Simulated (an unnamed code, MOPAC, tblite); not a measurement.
Ladder of methods for the band gap of wurtzite CdSe

Reference value: 1.73 eV (measured, temperature not stated, not corrected to a static lattice; as tabulated in Abedi et al. (2022), arXiv:2211.14644).

```json
[
 {"level (code)": "GFN1-xTB (tblite)", "value (eV)": "0.00", "cell (Å³/atom)": "29.72", "difference (eV)": "-1.73"},
 {"level (code)": "GFN2-xTB (tblite)", "value (eV)": "1.82", "cell (Å³/atom)": "31.35", "difference (eV)": "+0.09"},
 {"level (code)": "IPEA1-xTB (tblite)", "value (eV)": "1.15", "cell (Å³/atom)": "26.76", "difference (eV)": "-0.58"},
 {"level (code)": "PM7 semi-empirical Hartree-Fock (MOPAC)", "value (eV)": "4.68", "cell (Å³/atom)": "31.04", "difference (eV)": "+2.95"},
 {"level (code)": "LDA+SOC (unnamed code)", "value (eV)": "0.27 (direct)", "cell (Å³/atom)": "28.19", "difference (eV)": "-1.46"},
 {"level (code)": "PBE+SOC (unnamed code)", "value (eV)": "0.55 (direct)", "cell (Å³/atom)": "28.19", "difference (eV)": "-1.18"},
 {"level (code)": "PBEsol+SOC (unnamed code)", "value (eV)": "0.42 (direct)", "cell (Å³/atom)": "28.19", "difference (eV)": "-1.31"},
 {"level (code)": "r²SCAN+SOC (unnamed code)", "value (eV)": "1.05 (direct)", "cell (Å³/atom)": "28.19", "difference (eV)": "-0.68"},
 {"level (code)": "HSE06+SOC (unnamed code)", "value (eV)": "1.47 (direct)", "cell (Å³/atom)": "28.19", "difference (eV)": "-0.26"}
]
```

Leaving aside GFN1-xTB (doubt noted below), GFN2-xTB (doubt noted below), IPEA1-xTB (doubt noted below), PM7 semi-empirical Hartree-Fock (MOPAC) (doubt noted below): Of the ranked levels HSE06+SOC (-0.26 eV) comes nearest. Among them LDA+SOC (-1.46 eV) misses by most. Of the ranked levels only HSE06+SOC lands within 0.5 eV. All 5 levels lie below the reference.

Semilocal Kohn–Sham gaps run low as a rule, and all computed gaps are for a static lattice, while measured ones hold electron–phonon shifts unless said otherwise. Levels without +SOC have no spin–orbit coupling; where heavier elements are present it shifts gaps, mostly down, and can invert bands. A gap of zero means that the bands touch or overlap; how far they overlap is not shown.  GFN1-xTB, GFN2-xTB, IPEA1-xTB, PM7 semi-empirical Hartree-Fock (MOPAC): the gap is read on the k mesh or supercell of the run alone and can be too large. GFN1-xTB, GFN2-xTB, PM7 semi-empirical Hartree-Fock (MOPAC): the method was fitted mainly to molecules. IPEA1-xTB: this parameter set was refitted to ionisation energies, not structures. PM7 semi-empirical Hartree-Fock (MOPAC): gaps of these semi-empirical methods are Hartree–Fock-like level differences, and their formation enthalpies are fitted 298 K values. Values are at the measured cell (atoms relaxed with PBEsol); GFN1-xTB at the level's own relaxed cell; GFN2-xTB at the level's own relaxed cell; IPEA1-xTB at the level's own relaxed cell; PM7 semi-empirical Hartree-Fock (MOPAC) at the level's own relaxed cell. Cutoffs and k meshes differ between the levels. The unnamed code's density-functional and Hartree–Fock values are scalar-relativistic unless marked +SOC, with PAW data made under PBE.

Differences are worked out from the printed values.

The unnamed code is a first-principles code.
